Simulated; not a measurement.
According to PBE (plane waves, PAW), SnSe2 in the CdI2 type structure (P-3m1) relaxes to a = 3.872 Å, c = 7.013 Å. Sn has 6 nearest neighbours from 2.75 Å (octahedral); Se has 3 nearest neighbours from 2.75 Å (trigonal pyramidal). Against the elements it lies at -0.34 eV/atom, with no fitted shifts.

The Kohn–Sham gap is 0.69 eV (indirect). Electrons at the band edge weigh 0.21, 0.61, 13 mₑ (principal values). The hole mass is 0.19, 1.5, 6.6 mₑ (principal values).

Measured, for comparison: gap (eV) 0.98 [indirect; temperature not stated; as given in Joseph M. Gonzalez, Ivan I. Oleynik, Physical review. B. (2016), arXiv:1609.04381] against 0.69 (no spin–orbit coupling); c (Å) 6.140 [temperature not stated; as given in Joseph M. Gonzalez, Ivan I. Oleynik, Physical review. B. (2016), arXiv:1609.04381] against 7.013; ΔH_f (eV/atom) -0.43 [room temperature; 298 K; as given in Yubo Zhang, Daniil A. Kitchaev, Julia Yang et al., npj Computational Materials (2018), doi:10.1038/s41524-018-0065-z] against -0.34. The calculation is for a static lattice.

The cell was relaxed with PBE under the symmetry of its start. The volume lies over 15 % above that of the usual cell of this phase: another minimum, or an error of the functional. A crystal of weakly bound layers computed without a dispersion correction: the cell and the soft elastic constants depend strongly on that. The references are the lowest solids computed at this level, not always the standard phases. Spin–orbit coupling is left out wherever it is not named.

Potentials: the later of the program's two PAW sets.
